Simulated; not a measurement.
# MgF− (triplet): PBE, r2SCAN, PBE0, B3LYP, CAM-B3LYP, wB97M-V over vertical spin and charge gaps, aug-cc-pVDZ, part 2 of 3

Gaussian basis; aug-cc-pVDZ, all electrons in the functionals.

## Step 14: PBE0, charge -1, quintet

Input file in.yaml:

```yaml
crystal:
  periodic: [false, false, false]
  atoms:
    - {symbol: F, position_ang: [0.000000, 0.000000, 0.000000]}
    - {symbol: Mg, position_ang: [0.000000, 0.000000, 1.804000]}
basis:
  gaussian: {orbitals: aug-cc-pVDZ}
total_charge: -1
magnetization: {spin_polarized: true, initial_magnetization: 4}
hamiltonian: {xc: {name: PBE0}}
output: {forces: true, orbitals: {seedname: orbitals}}
```

Started as:

```console
> dft run in.yaml --threads 1 --pin off --events-out ev --progress --plain --max-ram 2393MiB
```

The log of the run, cut to the lines that bear on the results:

```text
Functional definition: PBE0
  name "PBE0"
  cite "Adamo & Barone, J. Chem. Phys. 110, 6158 (1999) doi:10.1063/1.478522"
  cite "Perdew, Burke & Ernzerhof, Phys. Rev. Lett. 77, 3865 (1996) doi:10.1103/PhysRevLett.77.3865"
  parent pbe
[...]
472 factors; integrals over basis functions are off by at most 6.1e-4 eV
[...]
mean field -8149.71119899 eV, -299.4963624903 hartree, gradient 2.9e-6 eV, S^2 6.001545; 16 other end points of the search recorded, 0 dependent functions left out
[...]
reference -8149.71122686 eV, -299.4963635146 hartree; 13, 9 occupied and 37, 41 virtual orbitals, 472 factors
Total energy: -8149.71122686 eV, -299.4963635146 hartree
Atom 0 at     0.000000     0.000000     0.000000 Å, force    -0.000000    -0.000000    -3.974069 eV/Å
Atom 1 at     0.000000     0.000000     1.804000 Å, force     0.000000     0.000000     3.974069 eV/Å
Dipole moment:    -0.000000    -0.000000    -1.173532 e Å
```

Wall time 14 s (1 thread of Arm Neoverse V2, shared host).

From the report: ⟨S²⟩ of the determinant 6.002 (pure quintet: 6.00).

From charge -1, triplet: +722.2 kJ/mol.

## Step 15: PBE0, charge 0, doublet

in.yaml, as its differences from that of step 14:

```diff
@@ -7,4 +7,3 @@
   gaussian: {orbitals: aug-cc-pVDZ}
-total_charge: -1
-magnetization: {spin_polarized: true, initial_magnetization: 4}
+magnetization: {spin_polarized: true, initial_magnetization: 1}
 hamiltonian: {xc: {name: PBE0}}
```

Same command.

The log of the run, cut to the lines that bear on the results:

```text
Functional definition: PBE0
  name "PBE0"
  cite "Adamo & Barone, J. Chem. Phys. 110, 6158 (1999) doi:10.1063/1.478522"
  cite "Perdew, Burke & Ernzerhof, Phys. Rev. Lett. 77, 3865 (1996) doi:10.1103/PhysRevLett.77.3865"
  parent pbe
[...]
472 factors; integrals over basis functions are off by at most 6.1e-4 eV
[...]
mean field -8157.19857251 eV, -299.7715183919 hartree, gradient 6.2e-5 eV, S^2 0.750357; 0 other end points of the search recorded, 0 dependent functions left out
[...]
reference -8157.19860180 eV, -299.7715194682 hartree; 11, 10 occupied and 39, 40 virtual orbitals, 472 factors
Total energy: -8157.19860180 eV, -299.7715194682 hartree
Atom 0 at     0.000000     0.000000     0.000000 Å, force    -0.000000     0.000000     0.566988 eV/Å
Atom 1 at     0.000000     0.000000     1.804000 Å, force     0.000000    -0.000000    -0.566988 eV/Å
Dipole moment:    -0.000000    -0.000000     0.718560 e Å
```

It took 1.6 s on 1 thread of Arm Neoverse V2, shared host.

From the report: ⟨S²⟩ of the determinant 0.750 (pure doublet: 0.75).

From charge -1, triplet: -0.2 kJ/mol.

## Step 16: PBE0, charge 0, quartet

in.yaml, as its differences from that of step 15:

```diff
@@ -7,3 +7,3 @@
   gaussian: {orbitals: aug-cc-pVDZ}
-magnetization: {spin_polarized: true, initial_magnetization: 1}
+magnetization: {spin_polarized: true, initial_magnetization: 3}
 hamiltonian: {xc: {name: PBE0}}
```

Launched as before.

The log of the run, cut to the lines that bear on the results:

```text
Functional definition: PBE0
  name "PBE0"
  cite "Adamo & Barone, J. Chem. Phys. 110, 6158 (1999) doi:10.1063/1.478522"
  cite "Perdew, Burke & Ernzerhof, Phys. Rev. Lett. 77, 3865 (1996) doi:10.1103/PhysRevLett.77.3865"
  parent pbe
[...]
472 factors; integrals over basis functions are off by at most 6.1e-4 eV
[...]
mean field -8149.43698721 eV, -299.4862853930 hartree, gradient 5.2e-6 eV, S^2 3.751526; 6 other end points of the search recorded, 0 dependent functions left out
[...]
reference -8149.43704089 eV, -299.4862873658 hartree; 12, 9 occupied and 38, 41 virtual orbitals, 472 factors
Total energy: -8149.43704089 eV, -299.4862873658 hartree
Atom 0 at     0.000000     0.000000     0.000000 Å, force    -0.000000    -0.000000    -3.920347 eV/Å
Atom 1 at     0.000000     0.000000     1.804000 Å, force    -0.000000     0.000000     3.920347 eV/Å
Dipole moment:    -0.000000    -0.000000    -0.423787 e Å
```

It took 4.5 s on 1 thread of Arm Neoverse V2, shared host.

From the report: ⟨S²⟩ of the determinant 3.752 (pure quartet: 3.75).

From charge -1, triplet: +748.7 kJ/mol.

## Step 17: B3LYP, charge -1, triplet

Input file in.yaml:

```yaml
crystal:
  periodic: [false, false, false]
  atoms:
    - {symbol: F, position_ang: [0.000000, 0.000000, 0.000000]}
    - {symbol: Mg, position_ang: [0.000000, 0.000000, 1.804000]}
basis:
  gaussian: {orbitals: aug-cc-pVDZ}
total_charge: -1
magnetization: {spin_polarized: true, initial_magnetization: 2}
hamiltonian: {xc: {name: B3LYP}}
```

The command is unchanged.

The log of the run, cut to the lines that bear on the results:

```text
Functional definition: B3LYP
  name "B3LYP"
  cite "Stephens, Devlin, Chabalowski & Frisch, J. Phys. Chem. 98, 11623 (1994) doi:10.1021/j100096a001"
  cite "Becke, Phys. Rev. A 38, 3098 (1988) doi:10.1103/PhysRevA.38.3098"
  cite "Lee, Yang & Parr, Phys. Rev. B 37, 785 (1988) doi:10.1103/PhysRevB.37.785"
  cite "Vosko, Wilk & Nusair, Can. J. Phys. 58, 1200 (1980) doi:10.1139/p80-159"
[...]
472 factors; integrals over basis functions are off by at most 6.1e-4 eV
[...]
mean field -8163.21304343 eV, -299.9925461217 hartree, gradient 7.4e-6 eV, S^2 2.000297; 10 other end points of the search recorded, 0 dependent functions left out
reference -8163.21322426 eV, -299.9925527668 hartree; 12, 10 occupied and 38, 40 virtual orbitals, 472 factors
Total energy: -8163.21322426 eV, -299.9925527668 hartree
```

Wall time 9.5 s (1 thread of Arm Neoverse V2, shared host).

From the report: ⟨S²⟩ of the determinant 2.000 (pure triplet: 2.00).

## Step 18: B3LYP, charge -1, singlet

in.yaml, as its differences from that of step 17:

```diff
@@ -8,3 +8,3 @@
 total_charge: -1
-magnetization: {spin_polarized: true, initial_magnetization: 2}
+magnetization: {spin_polarized: true, initial_magnetization: 0}
 hamiltonian: {xc: {name: B3LYP}}
```

The command is unchanged.

The log of the run, cut to the lines that bear on the results:

```text
Functional definition: B3LYP
  name "B3LYP"
  cite "Stephens, Devlin, Chabalowski & Frisch, J. Phys. Chem. 98, 11623 (1994) doi:10.1021/j100096a001"
  cite "Becke, Phys. Rev. A 38, 3098 (1988) doi:10.1103/PhysRevA.38.3098"
  cite "Lee, Yang & Parr, Phys. Rev. B 37, 785 (1988) doi:10.1103/PhysRevB.37.785"
  cite "Vosko, Wilk & Nusair, Can. J. Phys. 58, 1200 (1980) doi:10.1139/p80-159"
[...]
472 factors; integrals over basis functions are off by at most 6.1e-4 eV
[...]
mean field -8164.69422079 eV, -300.0469783855 hartree, gradient 4.6e-5 eV, S^2 0.000000; 1 other end points of the search recorded, 0 dependent functions left out
reference -8164.69438605 eV, -300.0469844588 hartree; 11, 11 occupied and 39, 39 virtual orbitals, 472 factors
Total energy: -8164.69438605 eV, -300.0469844588 hartree
```

Run time: 1.5 s. Hardware: 1 thread of Arm Neoverse V2, shared host.

From the report: ⟨S²⟩ of the determinant 0.000 (pure singlet: 0.00).

From charge -1, triplet: -142.9 kJ/mol.

## Step 19: B3LYP, charge -1, quintet

in.yaml, as its differences from that of step 18:

```diff
@@ -8,3 +8,3 @@
 total_charge: -1
-magnetization: {spin_polarized: true, initial_magnetization: 0}
+magnetization: {spin_polarized: true, initial_magnetization: 4}
 hamiltonian: {xc: {name: B3LYP}}
```

Launched as before.

The log of the run, cut to the lines that bear on the results:

```text
Functional definition: B3LYP
  name "B3LYP"
  cite "Stephens, Devlin, Chabalowski & Frisch, J. Phys. Chem. 98, 11623 (1994) doi:10.1021/j100096a001"
  cite "Becke, Phys. Rev. A 38, 3098 (1988) doi:10.1103/PhysRevA.38.3098"
  cite "Lee, Yang & Parr, Phys. Rev. B 37, 785 (1988) doi:10.1103/PhysRevB.37.785"
  cite "Vosko, Wilk & Nusair, Can. J. Phys. 58, 1200 (1980) doi:10.1139/p80-159"
[...]
472 factors; integrals over basis functions are off by at most 6.1e-4 eV
[...]
mean field -8155.42633737 eV, -299.7063899519 hartree, gradient 9.5e-6 eV, S^2 6.001561; 16 other end points of the search recorded, 0 dependent functions left out
reference -8155.42651724 eV, -299.7063965619 hartree; 13, 9 occupied and 37, 41 virtual orbitals, 472 factors
Total energy: -8155.42651724 eV, -299.7063965619 hartree
```

Run time: 14 s. Hardware: 1 thread of Arm Neoverse V2, shared host.

From the report: ⟨S²⟩ of the determinant 6.002 (pure quintet: 6.00).

From charge -1, triplet: +751.3 kJ/mol.

## Step 20: B3LYP, charge 0, doublet

in.yaml, as its differences from that of step 19:

```diff
@@ -7,4 +7,3 @@
   gaussian: {orbitals: aug-cc-pVDZ}
-total_charge: -1
-magnetization: {spin_polarized: true, initial_magnetization: 4}
+magnetization: {spin_polarized: true, initial_magnetization: 1}
 hamiltonian: {xc: {name: B3LYP}}
```

Launched as before.

The log of the run, cut to the lines that bear on the results:

```text
Functional definition: B3LYP
  name "B3LYP"
  cite "Stephens, Devlin, Chabalowski & Frisch, J. Phys. Chem. 98, 11623 (1994) doi:10.1021/j100096a001"
  cite "Becke, Phys. Rev. A 38, 3098 (1988) doi:10.1103/PhysRevA.38.3098"
  cite "Lee, Yang & Parr, Phys. Rev. B 37, 785 (1988) doi:10.1103/PhysRevB.37.785"
  cite "Vosko, Wilk & Nusair, Can. J. Phys. 58, 1200 (1980) doi:10.1139/p80-159"
[...]
472 factors; integrals over basis functions are off by at most 6.1e-4 eV
[...]
mean field -8163.24744229 eV, -299.9938102564 hartree, gradient 7.6e-5 eV, S^2 0.750318; 0 other end points of the search recorded, 0 dependent functions left out
reference -8163.24763621 eV, -299.9938173829 hartree; 11, 10 occupied and 39, 40 virtual orbitals, 472 factors
Total energy: -8163.24763621 eV, -299.9938173829 hartree
```

Run time: 1.4 s. Hardware: 1 thread of Arm Neoverse V2, shared host.

From the report: ⟨S²⟩ of the determinant 0.750 (pure doublet: 0.75).

From charge -1, triplet: -3.3 kJ/mol.

## Step 21: B3LYP, charge 0, quartet

in.yaml, as its differences from that of step 20:

```diff
@@ -7,3 +7,3 @@
   gaussian: {orbitals: aug-cc-pVDZ}
-magnetization: {spin_polarized: true, initial_magnetization: 1}
+magnetization: {spin_polarized: true, initial_magnetization: 3}
 hamiltonian: {xc: {name: B3LYP}}
```

Launched as before.

The log of the run, cut to the lines that bear on the results:

```text
Functional definition: B3LYP
  name "B3LYP"
  cite "Stephens, Devlin, Chabalowski & Frisch, J. Phys. Chem. 98, 11623 (1994) doi:10.1021/j100096a001"
  cite "Becke, Phys. Rev. A 38, 3098 (1988) doi:10.1103/PhysRevA.38.3098"
  cite "Lee, Yang & Parr, Phys. Rev. B 37, 785 (1988) doi:10.1103/PhysRevB.37.785"
  cite "Vosko, Wilk & Nusair, Can. J. Phys. 58, 1200 (1980) doi:10.1139/p80-159"
[...]
472 factors; integrals over basis functions are off by at most 6.1e-4 eV
[...]
mean field -8155.21450008 eV, -299.6986050750 hartree, gradient 8.4e-6 eV, S^2 3.751533; 10 other end points of the search recorded, 0 dependent functions left out
reference -8155.21475170 eV, -299.6986143219 hartree; 12, 9 occupied and 38, 41 virtual orbitals, 472 factors
Total energy: -8155.21475170 eV, -299.6986143219 hartree
```

Run time: 6.5 s. Hardware: 1 thread of Arm Neoverse V2, shared host.

From the report: ⟨S²⟩ of the determinant 3.752 (pure quartet: 3.75).

From charge -1, triplet: +771.7 kJ/mol.

## Step 22: CAM-B3LYP, charge -1, triplet

in.yaml, as its differences from that of step 21:

```diff
@@ -7,3 +7,4 @@
   gaussian: {orbitals: aug-cc-pVDZ}
-magnetization: {spin_polarized: true, initial_magnetization: 3}
-hamiltonian: {xc: {name: B3LYP}}
+total_charge: -1
+magnetization: {spin_polarized: true, initial_magnetization: 2}
+hamiltonian: {xc: {name: CAM-B3LYP}}
```

Launched as before.

The log of the run, cut to the lines that bear on the results:

```text
Functional definition: CAM-B3LYP
  name "CAM-B3LYP"
  cite "Yanai, Tew & Handy, Chem. Phys. Lett. 393, 51 (2004) doi:10.1016/j.cplett.2004.06.011"
  cite "Iikura, Tsuneda, Yanai & Hirao, J. Chem. Phys. 115, 3540 (2001) doi:10.1063/1.1383587"
  cite "Becke, Phys. Rev. A 38, 3098 (1988) doi:10.1103/PhysRevA.38.3098"
  cite "Lee, Yang & Parr, Phys. Rev. B 37, 785 (1988) doi:10.1103/PhysRevB.37.785"
[...]
472 factors; integrals over basis functions are off by at most 6.1e-4 eV
175 factors; integrals over basis functions are off by at most 1.3e-4 eV
[...]
mean field -8161.94207807 eV, -299.9458390059 hartree, gradient 9.2e-6 eV, S^2 2.000345; 8 other end points of the search recorded, 0 dependent functions left out
reference -8161.94216461 eV, -299.9458421864 hartree; 12, 10 occupied and 38, 40 virtual orbitals, 472 factors
Total energy: -8161.94216461 eV, -299.9458421864 hartree
```

Wall time 7.5 s (1 thread of Arm Neoverse V2, shared host).

From the report: ⟨S²⟩ of the determinant 2.000 (pure triplet: 2.00).

## Step 23: CAM-B3LYP, charge -1, singlet

in.yaml, as its differences from that of step 22:

```diff
@@ -8,3 +8,3 @@
 total_charge: -1
-magnetization: {spin_polarized: true, initial_magnetization: 2}
+magnetization: {spin_polarized: true, initial_magnetization: 0}
 hamiltonian: {xc: {name: CAM-B3LYP}}
```

Launched as before.

The log of the run, cut to the lines that bear on the results:

```text
Functional definition: CAM-B3LYP
  name "CAM-B3LYP"
  cite "Yanai, Tew & Handy, Chem. Phys. Lett. 393, 51 (2004) doi:10.1016/j.cplett.2004.06.011"
  cite "Iikura, Tsuneda, Yanai & Hirao, J. Chem. Phys. 115, 3540 (2001) doi:10.1063/1.1383587"
  cite "Becke, Phys. Rev. A 38, 3098 (1988) doi:10.1103/PhysRevA.38.3098"
  cite "Lee, Yang & Parr, Phys. Rev. B 37, 785 (1988) doi:10.1103/PhysRevB.37.785"
[...]
472 factors; integrals over basis functions are off by at most 6.1e-4 eV
175 factors; integrals over basis functions are off by at most 1.3e-4 eV
[...]
mean field -8163.48448312 eV, -300.0025213460 hartree, gradient 3.4e-5 eV, S^2 0.000000; 1 other end points of the search recorded, 0 dependent functions left out
reference -8163.48456519 eV, -300.0025243622 hartree; 11, 11 occupied and 39, 39 virtual orbitals, 472 factors
Total energy: -8163.48456519 eV, -300.0025243622 hartree
```

It took 1.6 s on 1 thread of Arm Neoverse V2, shared host.

From the report: ⟨S²⟩ of the determinant 0.000 (pure singlet: 0.00).

From charge -1, triplet: -148.8 kJ/mol.

## Step 24: CAM-B3LYP, charge 0, quartet

in.yaml, as its differences from that of step 23:

```diff
@@ -7,4 +7,3 @@
   gaussian: {orbitals: aug-cc-pVDZ}
-total_charge: -1
-magnetization: {spin_polarized: true, initial_magnetization: 0}
+magnetization: {spin_polarized: true, initial_magnetization: 3}
 hamiltonian: {xc: {name: CAM-B3LYP}}
```

Launched as before.

The log of the run, cut to the lines that bear on the results:

```text
Functional definition: CAM-B3LYP
  name "CAM-B3LYP"
  cite "Yanai, Tew & Handy, Chem. Phys. Lett. 393, 51 (2004) doi:10.1016/j.cplett.2004.06.011"
  cite "Iikura, Tsuneda, Yanai & Hirao, J. Chem. Phys. 115, 3540 (2001) doi:10.1063/1.1383587"
  cite "Becke, Phys. Rev. A 38, 3098 (1988) doi:10.1103/PhysRevA.38.3098"
  cite "Lee, Yang & Parr, Phys. Rev. B 37, 785 (1988) doi:10.1103/PhysRevB.37.785"
[...]
472 factors; integrals over basis functions are off by at most 6.1e-4 eV
175 factors; integrals over basis functions are off by at most 1.3e-4 eV
[...]
mean field -8154.01704292 eV, -299.6545993361 hartree, gradient 3.6e-6 eV, S^2 3.751576; 3 other end points of the search recorded, 0 dependent functions left out
reference -8154.01715949 eV, -299.6546036198 hartree; 12, 9 occupied and 38, 41 virtual orbitals, 472 factors
Total energy: -8154.01715949 eV, -299.6546036198 hartree
```

Run time: 3.7 s. Hardware: 1 thread of Arm Neoverse V2, shared host.

From the report: ⟨S²⟩ of the determinant 3.752 (pure quartet: 3.75).

From charge -1, triplet: +764.6 kJ/mol.

(Continued in part 3 of 3.)
